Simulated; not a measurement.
With LDA (plane waves, PAW), AlRu in the CsCl type structure (Pm-3m) relaxes to a = 2.954 Å. Against the elements it lies at -0.65 eV/atom, with no fitted shifts.

Electronic character: metallic (no gap).

The bulk modulus is 231 GPa. The relaxed-ion elastic constants in GPa are C11 = 358, C12 = 168, C44 = 140. The elastic constants imply a Debye temperature near 539 K. The highest mode at Γ lies at 40.3 meV.

Measured, for comparison: ΔH_f (eV/atom) -0.64 [room temperature; 298 K; as given in Amanda Wang, Ryan Kingsbury, Matthew McDermott et al., Scientific Reports (2021), doi:10.1038/s41598-021-94550-5] against -0.65. The calculation is for a static lattice.

The cell was relaxed with LDA under the symmetry of its start; of distortions, only those at the zone centre were tested. No spin polarisation was allowed. As this level gives no gap, shear constants depend on the k-mesh and smearing (Fermi–Dirac, 0.1 eV here). The references are the lowest solids computed at this level, not always the standard phases. Spin–orbit coupling is left out wherever it is not named.

Potentials: the later of the program's two PAW sets.
